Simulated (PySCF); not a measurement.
**hexane (C₆H₁₄): NMR shifts and electronic excitations at several levels of theory**

Aim: compute the NMR shifts and electronic excitations of hexane (C₆H₁₄) (`CCCCCC`) at several levels, and see how far they spread and what each costs.

The runs use PySCF 2.14.0, with density-fitted response routines of our own; the level of theory stands in each step. All values are computed, except where a source is named. Atoms are numbered from 0 throughout.

**What was measured.**

From Fulmer et al., Organometallics 2010, 29, 2176, for a solution: 1H shift of H6, H7, H8, H17, H18, H19 in CDCl3 against TMS 0.88 ppm; 13C shift of C0, C5 in CDCl3 against TMS 14.14 ppm; 13C shift of C1, C4 in CDCl3 against TMS 22.7 ppm; 13C shift of C2, C3 in CDCl3 against TMS 31.64 ppm.

Muller, Mokrushina, Arlt, J. Chem. Eng. Data 57 (2012) 1231, supporting information reports: dipole moment (phase not stated) 0 D.

NIST CCCBDB Release 22 (SRD 101), experimental polarizabilities reports, for the gas: polarisability 11.63 Å³.

The runs below are set against these values where they give the same quantity.

**1. The molecule as given**

20 atoms, charge 0, multiplicity 1; geometry from: MMFF94s. The atoms were then displaced at random by about 0.03 Å, so the start is not that level's minimum.

Bonds of the start (Å): C0–C1 1.48, C1–C2 1.50, C2–C3 1.68, C3–C4 1.47, C4–C5 1.54, C0–H6 1.15, C0–H7 1.00, C0–H8 1.07, C1–H9 1.09, C1–H10 1.13, C2–H11 1.11, C2–H12 1.11, C3–H13 1.11, C3–H14 1.07, C4–H15 1.05, C4–H16 1.07, C5–H17 1.09, C5–H18 1.11, C5–H19 1.11.

**2. Relaxing the molecule at PBE0-D3(BJ)/def2-SVP**

The job: settings as JSON, then the geometry in Å.

```
{"job": {"xc": "PBE0", "basis": "def2-SVP", "d3": "d3bj", "grid": 1, "shake": 0.03, "kind": "geom"}, "charge": 0, "multiplicity": 1}
C     -3.092050    -0.372950     0.180400
C     -1.834520     0.354560     0.454180
C     -0.731530    -0.342620    -0.290800
C      0.770620     0.342440     0.021710
C      1.809040    -0.388190    -0.724850
C      3.141550     0.310730    -0.407550
H     -3.930060     0.216930     0.697240
H     -3.105040    -1.324990     0.478540
H     -3.383400    -0.254160    -0.845170
H     -1.871740     1.411950     0.182910
H     -1.664990     0.345440     1.568530
H     -0.614400    -1.384830     0.063550
H     -0.941890    -0.291910    -1.374490
H      0.806980     0.330860     1.134170
H      0.618470     1.355290    -0.275220
H      1.862060    -1.377080    -0.362950
H      1.644210    -0.320860    -1.780770
H      3.123650     1.358850    -0.708780
H      3.952350    -0.246430    -0.922160
H      3.303090     0.291100     0.685420
```

Launch:

```bash
> OMP_NUM_THREADS=1 python probes_run.py task.json out
```

The driver reads the jobs from task.json and runs them one after another.

Log:

```text
step   0  E = -236.58791594  max force = 0.115003
step   1  E = -236.62253245  max force = 0.026375
step   2  E = -236.62606001  max force = 0.011300
step   3  E = -236.62662560  max force = 0.002718
step   4  E = -236.62672320  max force = 0.000619
step   5  E = -236.62676268  max force = 0.000724
step   6  E = -236.62682247  max force = 0.001287
step   7  E = -236.62684081  max force = 0.000813
step   8  E = -236.62684436  max force = 0.000240
optimisation converged
```

It took 2.1 min on 1 thread of Arm Neoverse N1, shared host; peak memory 0.6 GiB.

Along the way:

| step | energy from step 0 (eV) | largest force component (eV/Å) |
| --- | --- | --- |
| 0 | 0.0000 | 5.9137 |
| 1 | -0.9420 | 1.3563 |
| 2 | -1.0380 | 0.5811 |
| 3 | -1.0533 | 0.1398 |
| 4 | -1.0560 | 0.0318 |
| 5 | -1.0571 | 0.0372 |
| 6 | -1.0587 | 0.0662 |
| 7 | -1.0592 | 0.0418 |
| 8 | -1.0593 | 0.0123 |

Close pairs (by a distance rule), those that changed most:

| bond | before (Å) | after (Å) | change (Å) |
| --- | --- | --- | --- |
| C2–C3 | 1.680 | 1.521 | -0.159 |
| C0–H7 | 0.998 | 1.102 | +0.104 |
| C4–H15 | 1.054 | 1.105 | +0.050 |
| C3–C4 | 1.473 | 1.522 | +0.049 |
| C0–H6 | 1.148 | 1.101 | -0.047 |
| C0–C1 | 1.478 | 1.520 | +0.042 |
| C3–H14 | 1.066 | 1.106 | +0.039 |
| C4–H16 | 1.071 | 1.105 | +0.034 |

The next job starts from the end point, and lists it.

| at the end point | value |
| --- | --- |
| point group (found at 0.08 Å tolerance) | C2h |
| rotational constants (GHz, main isotopes) | 14.651, 1.139, 1.100 |
| dipole moment (D) | 0.00 |

**3. NMR shieldings: PBE0/cc-pVDZ**

The job: settings as JSON, then the geometry in Å.

```
{"job": {"kind": "nmr", "xc": "PBE0", "basis": "cc-pVDZ", "pop": true}, "charge": 0, "multiplicity": 1}
C     -3.146554    -0.426992     0.399540
C     -1.816569     0.287224     0.579236
C     -0.673908    -0.355002    -0.195039
C      0.661142     0.354443    -0.024032
C      1.804019    -0.289086    -0.796589
C      3.131574     0.432035    -0.628083
H     -3.950202     0.056963     0.975302
H     -3.084832    -1.476265     0.731093
H     -3.455236    -0.435105    -0.658452
H     -1.916563     1.342199     0.267522
H     -1.553749     0.318644     1.651697
H     -0.569848    -1.410530     0.117146
H     -0.934603    -0.388606    -1.269016
H      0.920863     0.389974     1.050047
H      0.557179     1.409447    -0.338261
H      1.909277    -1.341379    -0.477034
H      1.537513    -0.330853    -1.867878
H      3.064044     1.477653    -0.969723
H      3.935232    -0.053653    -1.202240
H      3.443634     0.453028     0.428672
```

Method: GIAO PBE0/cc-pVDZ NMR shielding, non-relativistic, gas phase.

Log:

```text
coarse grid: 15200 points
cycle   1  E = -236.7278667347  dE =  2.686e-01  |g| = 4.197e-01  |ddm| = 7.552e+00
cycle   2  E = -236.7199503508  dE =  7.916e-03  |g| = 4.668e-01  |ddm| = 1.731e+00
cycle   3  E = -236.7798282378  dE = -5.988e-02  |g| = 1.655e-02  |ddm| = 8.448e-01
cycle   4  E = -236.7798734452  dE = -4.521e-05  |g| = 1.053e-02  |ddm| = 3.972e-02
cycle   5  E = -236.7798999866  dE = -2.654e-05  |g| = 2.715e-03  |ddm| = 2.038e-02
cycle   6  E = -236.7799018016  dE = -1.815e-06  |g| = 3.671e-04  |ddm| = 4.716e-03
final grid: 142456 points
cycle   7  E = -236.7905848711  dE = -2.612e-05  |g| = 9.115e-03  |ddm| = 6.336e-02
cycle   8  E = -236.7905789990  dE =  5.872e-06  |g| = 1.031e-02  |ddm| = 3.483e-02
cycle   9  E = -236.7906078042  dE = -2.881e-05  |g| = 2.244e-04  |ddm| = 1.839e-02
cycle  10  E = -236.7906078144  dE = -1.026e-08  |g| = 1.114e-04  |ddm| = 5.237e-04
cycle  11  E = -236.7906078175  dE = -3.038e-09  |g| = 2.502e-05  |ddm| = 2.095e-04
cycle  12  E = -236.7906078176  dE = -1.476e-10  |g| = 5.342e-06  |ddm| = 4.591e-05
converged SCF energy = -236.7906078176

GIAO shielding tensors (ppm)
atom      isotropic    diamagn.    paramagn.     s11        s22        s33       span
  0 C      179.616     242.745     -63.129    168.707    173.713    196.428     27.720
  1 C      168.744     245.528     -76.785    156.380    166.523    183.329     26.949
  2 C      159.762     247.212     -87.450    140.389    155.217    183.681     43.291
  3 C      159.790     247.278     -87.488    140.441    155.252    183.678     43.237
  4 C      168.741     245.398     -76.657    156.374    166.489    183.359     26.986
  5 C      179.643     242.776     -63.133    168.741    173.727    196.461     27.721
  6 H       30.221      26.069       4.152     25.915     27.619     37.128     11.213
  7 H       30.477      28.898       1.579     26.601     28.764     36.066      9.465
  8 H       30.472      28.695       1.776     26.605     28.737     36.073      9.468
  9 H       30.080      31.823      -1.743     25.283     30.346     34.612      9.329
 10 H       30.078      32.049      -1.971     25.273     30.338     34.622      9.349
 11 H       30.189      34.037      -3.848     25.761     31.278     33.529      7.768
 12 H       30.188      33.826      -3.637     25.763     31.279     33.523      7.760
 13 H       30.184      34.193      -4.010     25.764     31.265     33.523      7.759
 14 H       30.193      33.988      -3.795     25.758     31.287     33.535      7.777
 15 H       30.073      31.819      -1.746     25.284     30.318     34.617      9.333
 16 H       30.081      31.609      -1.528     25.265     30.366     34.611      9.346
 17 H       30.481      28.805       1.675     26.605     28.769     36.068      9.463
 18 H       30.222      25.911       4.311     25.915     27.620     37.132     11.217
 19 H       30.473      28.970       1.503     26.605     28.736     36.078      9.472
```

Run time: 30 s. Hardware: 1 thread of Arm Neoverse N1, shared host; peak memory 0.69 GiB.

The references, computed at this level on geometries of the same kind, shield at (ppm): 1H TMS 31.29, 13C TMS 196.8. Their shielding less the atom's gives the shift. The references are single molecules in the gas phase. Atoms listed in one row are averaged.

| atoms | environment | σ (ppm) | δ (ppm) | measured |
| --- | --- | --- | --- | --- |
| C2, C3 | sp3 CH2 | 159.8 | 37.0 | 31.6 |
| C1, C4 | sp3 CH2 | 168.7 | 28.0 | 22.7 |
| C0, C5 | methyl carbon | 179.6 | 17.1 | 14.1 |
| H9, H10, H15, H16 | hydrogen on an sp3 CH2 | 30.08 | 1.21 | – |
| H11, H12, H13, H14 | hydrogen on an sp3 CH2 | 30.19 | 1.10 | – |
| H6, H7, H8, H17, H18, H19 | hydrogen on a methyl carbon | 30.39 | 0.90 | 0.88 |

Sources of the measured values: solution, CDCl3, 298 K; Fulmer et al., Organometallics 2010, 29, 2176, against TMS.

Charges from the same density, by scheme (e):

| atoms | Mulliken | IAO | Hirshfeld | ESP fit |
| --- | --- | --- | --- | --- |
| C0, C5 | -0.07 | -0.41 | -0.11 | -0.36 |
| C1, C4 | -0.10 | -0.24 | -0.06 | 0.24 |
| C2, C3 | -0.07 | -0.24 | -0.06 | -0.06 |

Mayer bond orders: C0–C1 1.10, C1–C2 1.07, C2–C3 1.07, C3–C4 1.07, C4–C5 1.10.

**4. NMR shieldings: PBE0/aug-cc-pVDZ**

Settings changed since step 3:

```diff
@@ -1,2 +1,2 @@
-{"job": {"kind": "nmr", "xc": "PBE0", "basis": "cc-pVDZ", "pop": true}, "charge": 0, "multiplicity": 1}
+{"job": {"kind": "nmr", "xc": "PBE0", "basis": "aug-cc-pVDZ", "pop": true}, "charge": 0, "multiplicity": 1}
 C     -3.146554    -0.426992     0.399540
```

Level: GIAO PBE0/aug-cc-pVDZ NMR shielding, non-relativistic, gas phase.

Log:

```text
coarse grid: 15200 points
cycle   1  E = -236.7374460181  dE =  2.534e-01  |g| = 4.343e-01  |ddm| = 1.032e+01
cycle   2  E = -236.7251672059  dE =  1.228e-02  |g| = 4.933e-01  |ddm| = 2.107e+00
cycle   3  E = -236.7923050353  dE = -6.714e-02  |g| = 1.966e-02  |ddm| = 1.115e+00
cycle   4  E = -236.7923707335  dE = -6.570e-05  |g| = 1.231e-02  |ddm| = 8.498e-02
cycle   5  E = -236.7924074232  dE = -3.669e-05  |g| = 3.048e-03  |ddm| = 3.034e-02
cycle   6  E = -236.7924096878  dE = -2.265e-06  |g| = 4.694e-04  |ddm| = 8.401e-03
final grid: 142456 points
cycle   7  E = -236.8032908169  dE = -3.409e-05  |g| = 9.163e-03  |ddm| = 2.588e-01
cycle   8  E = -236.8032838305  dE =  6.986e-06  |g| = 1.053e-02  |ddm| = 5.123e-02
cycle   9  E = -236.8033138730  dE = -3.004e-05  |g| = 2.444e-04  |ddm| = 2.426e-02
cycle  10  E = -236.8033138848  dE = -1.183e-08  |g| = 1.339e-04  |ddm| = 8.847e-04
cycle  11  E = -236.8033138892  dE = -4.402e-09  |g| = 3.149e-05  |ddm| = 3.783e-04
cycle  12  E = -236.8033138895  dE = -2.357e-10  |g| = 6.544e-06  |ddm| = 1.074e-04
converged SCF energy = -236.8033138895

GIAO shielding tensors (ppm)
atom      isotropic    diamagn.    paramagn.     s11        s22        s33       span
  0 C      179.211     202.926     -23.715    168.747    172.509    196.376     27.628
  1 C      167.402     198.705     -31.303    155.583    164.648    181.976     26.393
  2 C      158.454     201.356     -42.902    139.605    153.077    182.681     43.076
  3 C      158.483     201.853     -43.371    139.658    153.112    182.678     43.020
  4 C      167.400     198.137     -30.737    155.578    164.617    182.005     26.426
  5 C      179.239     203.144     -23.905    168.781    172.526    196.409     27.628
  6 H       30.176      27.289       2.887     25.797     27.592     37.139     11.342
  7 H       30.497      25.754       4.743     26.670     28.771     36.050      9.380
  8 H       30.492      25.850       4.642     26.674     28.745     36.059      9.385
  9 H       30.070      24.798       5.271     25.310     30.413     34.486      9.176
 10 H       30.067      24.503       5.565     25.298     30.407     34.497      9.200
 11 H       30.184      24.514       5.670     25.840     31.307     33.404      7.564
 12 H       30.183      24.922       5.261     25.842     31.308     33.398      7.556
 13 H       30.178      24.493       5.686     25.843     31.294     33.398      7.555
 14 H       30.188      24.884       5.304     25.837     31.317     33.410      7.573
 15 H       30.063      24.565       5.498     25.311     30.385     34.491      9.180
 16 H       30.070      24.782       5.288     25.290     30.435     34.486      9.196
 17 H       30.501      25.862       4.639     26.674     28.776     36.052      9.378
 18 H       30.177      27.357       2.821     25.797     27.593     37.142     11.346
 19 H       30.493      25.803       4.690     26.673     28.743     36.063      9.389
```

It took 69 s on 1 thread of Arm Neoverse N1, shared host; peak memory 0.93 GiB.

In short: δ C2 36.6, C1 27.7, C0 15.9, H9 1.33, H11 1.21 ppm (means over like atoms).

**5. Shielding tensors: PBE0/pcSseg-0**

Settings changed since step 4:

```diff
@@ -1,2 +1,2 @@
-{"job": {"kind": "nmr", "xc": "PBE0", "basis": "aug-cc-pVDZ", "pop": true}, "charge": 0, "multiplicity": 1}
+{"job": {"kind": "nmr", "xc": "PBE0", "basis": "pcSseg-0", "pop": true}, "charge": 0, "multiplicity": 1}
 C     -3.146554    -0.426992     0.399540
```

Method: GIAO PBE0/pcSseg-0 NMR shielding, non-relativistic, gas phase.

Log:

```text
coarse grid: 15200 points
cycle   1  E = -236.2504787973  dE =  1.614e-01  |g| = 3.135e-01  |ddm| = 3.837e+00
cycle   2  E = -236.2499076901  dE =  5.711e-04  |g| = 3.298e-01  |ddm| = 7.694e-01
cycle   3  E = -236.2784118430  dE = -2.850e-02  |g| = 6.885e-03  |ddm| = 3.781e-01
cycle   4  E = -236.2784235995  dE = -1.176e-05  |g| = 3.570e-03  |ddm| = 1.377e-02
cycle   5  E = -236.2784265631  dE = -2.964e-06  |g| = 8.358e-04  |ddm| = 4.614e-03
final grid: 142456 points
cycle   6  E = -236.2490245710  dE = -2.576e-05  |g| = 6.070e-03  |ddm| = 3.001e-02
cycle   7  E = -236.2490231590  dE =  1.412e-06  |g| = 6.548e-03  |ddm| = 1.457e-02
cycle   8  E = -236.2490342647  dE = -1.111e-05  |g| = 9.410e-05  |ddm| = 7.587e-03
cycle   9  E = -236.2490342657  dE = -1.040e-09  |g| = 8.185e-05  |ddm| = 2.996e-04
cycle  10  E = -236.2490342674  dE = -1.695e-09  |g| = 1.022e-05  |ddm| = 1.058e-04
cycle  11  E = -236.2490342674  dE = -2.524e-11  |g| = 1.495e-06  |ddm| = 1.576e-05
converged SCF energy = -236.2490342674

GIAO shielding tensors (ppm)
atom      isotropic    diamagn.    paramagn.     s11        s22        s33       span
  0 C      175.340     242.937     -67.598    163.325    168.943    193.751     30.426
  1 C      167.689     245.357     -77.668    153.830    164.893    184.344     30.514
  2 C      157.848     245.796     -87.948    136.097    153.080    184.367     48.270
  3 C      157.876     245.898     -88.022    136.148    153.116    184.365     48.217
  4 C      167.691     245.198     -77.507    153.831    164.866    184.375     30.544
  5 C      175.367     242.952     -67.585    163.360    168.956    193.785     30.424
  6 H       31.625      28.100       3.525     26.916     28.779     39.180     12.264
  7 H       31.797      27.849       3.949     27.568     30.105     37.719     10.152
  8 H       31.790      27.972       3.818     27.564     30.081     37.724     10.160
  9 H       31.653      31.422       0.231     26.319     32.109     36.533     10.214
 10 H       31.651      31.196       0.454     26.311     32.098     36.543     10.232
 11 H       31.771      32.275      -0.504     26.818     33.222     35.273      8.455
 12 H       31.770      32.567      -0.797     26.820     33.224     35.267      8.447
 13 H       31.765      32.160      -0.395     26.819     33.211     35.267      8.448
 14 H       31.776      32.456      -0.680     26.816     33.232     35.279      8.463
 15 H       31.645      31.217       0.429     26.320     32.079     36.538     10.218
 16 H       31.654      31.451       0.203     26.303     32.127     36.532     10.228
 17 H       31.800      27.900       3.900     27.568     30.113     37.719     10.151
 18 H       31.627      28.138       3.489     26.917     28.782     39.183     12.267
 19 H       31.791      27.781       4.011     27.568     30.076     37.730     10.162
```

It took 13 s on 1 thread of Arm Neoverse N1, shared host; peak memory 0.51 GiB.

Key values: δ C2 35.7, C1 25.8, C0 18.2, H9 1.18, H6 1.09 ppm (means over like atoms).

**6. TDDFT and polarisability: HF/def2-SVPD**

Settings changed since step 5:

```diff
@@ -1,2 +1,2 @@
-{"job": {"kind": "nmr", "xc": "PBE0", "basis": "pcSseg-0", "pop": true}, "charge": 0, "multiplicity": 1}
+{"job": {"kind": "uv", "xc": "HF", "basis": "def2-SVPD", "ip": true}, "charge": 0, "multiplicity": 1}
 C     -3.146554    -0.426992     0.399540
```

With the program's defaults for keys left out, this is: TDDFT HF/def2-SVPD, vertical, gas phase, core orbitals frozen in the response.

Log:

```text
final grid: 142456 points
cycle   1  E = -235.1463467280  dE =  8.239e-01  |g| = 4.067e-01  |ddm| = 5.015e+00
cycle   2  E = -235.2052992479  dE = -5.895e-02  |g| = 1.124e-01  |ddm| = 7.211e-01
cycle   3  E = -235.2097251245  dE = -4.426e-03  |g| = 3.730e-02  |ddm| = 3.259e-01
cycle   4  E = -235.2101485690  dE = -4.234e-04  |g| = 4.200e-03  |ddm| = 7.079e-02
cycle   5  E = -235.2101575527  dE = -8.984e-06  |g| = 9.334e-04  |ddm| = 1.676e-02
cycle   6  E = -235.2101579679  dE = -4.152e-07  |g| = 3.078e-04  |ddm| = 3.479e-03
cycle   7  E = -235.2101580062  dE = -3.826e-08  |g| = 7.208e-05  |ddm| = 8.105e-04
cycle   8  E = -235.2101580090  dE = -2.867e-09  |g| = 1.325e-05  |ddm| = 2.499e-04
cycle   9  E = -235.2101580091  dE = -6.480e-11  |g| = 2.931e-06  |ddm| = 4.744e-05
converged SCF energy = -235.2101580091

Static polarisability (au): isotropic 72.701, principal 64.459 68.023 85.620

Singlet excitations
state   eV       nm        f      main configurations
  1  10.0575    123.3   0.00000   H-1->L 0.56, H-3->L+1 0.14, H-1->L+3 0.12
  2  10.1704    121.9   0.00015   H-3->L 0.51, H-1->L+1 0.18
  3  10.2909    120.5   0.00000   H->L 0.75
  4  10.5250    117.8   0.03686   H->L+1 0.43, H-4->L 0.23
  5  10.5453    117.6   0.00002   H-5->L 0.28, H-3->L+2 0.17, H-3->L+1 0.16
  6  10.6525    116.4   0.00000   H-2->L 0.59, H-4->L+1 0.13, H-2->L+3 0.08
  7  10.7860    114.9   0.23960   H-1->L+2 0.65
  8  10.9503    113.2   0.10956   H-2->L+1 0.31, H->L+1 0.22, H-4->L 0.17
  9  10.9940    112.8   0.00006   H-3->L+2 0.39, H-3->L+1 0.14, H-1->L+3 0.08
 10  11.0391    112.3   0.00001   H->L+3 0.23, H-2->L+3 0.14, H-4->L+1 0.14

Triplet excitations (Tamm-Dancoff, eV): 9.3785 9.5180 9.7204 9.7672
Vertical ionisation energy (delta-SCF) = 10.6698 eV
```

It took 87 s on 1 thread of Arm Neoverse N1, shared host; peak memory 0.81 GiB.

The orbitals next to the gap, with their largest atomic shares:

| orbital | eV | atoms |
| --- | --- | --- |
| HOMO−3 | -12.60 | C1 15 %, C4 15 %, C0 8 % |
| HOMO−2 | -12.55 | C2 19 %, C3 19 %, C1 10 % |
| HOMO−1 | -12.37 | C3 17 %, C2 17 %, C4 9 % |
| HOMO | -12.15 | C2 17 %, C3 17 %, C1 15 % |
| LUMO | 2.87 | C5 12 %, C0 12 %, C1 8 % |
| LUMO+1 | 3.06 | C5 20 %, C0 19 %, H18 7 % |
| LUMO+2 | 3.29 | H16 8 %, H9 8 %, H10 8 % |

With each of the 10 states as a Gaussian band of 0.4 eV half-width at 1/e, the curve within the window shown has maxima at 114 nm (ε 14,000) L/(mol cm). Beyond the last state computed it falls off for lack of states. The curve at chosen wavelengths:

nm, ε (L/mol/cm) and a bar:
```
      109       3183 #######
      110       5457 ###########
      111       8252 #################
      112      11088 #######################
      113      13329 ############################
      114      14430 ##############################
      115      14159 #############################
      116      12673 ##########################
      117      10413 ######################
      118       7904 ################
      119       5576 ############
      120       3677 ########
      121       2278 #####
      122       1332 ###
      123        738 ##
      124        388 #
      125        195 
      126         93 
      127         43 
      128         19 
      129          8 
      130          3
```

Further results of this job:

| property | computed | measured |
| --- | --- | --- |
| dipole moment (D) | 0.00 | 0.00 |
| polarisability (Å³) | 10.77 | 11.63 |
| HOMO–LUMO gap (eV) | 15.03 | – |
| −ε(HOMO) (eV) | 12.15 | – |

Measured: unstated (gas or solution; conformer average); Muller, Mokrushina, Arlt, J. Chem. Eng. Data 57 (2012) 1231, supporting information; gas; NIST CCCBDB Release 22 (SRD 101), experimental polarizabilities.

(Part 1 of 2 ends here.)
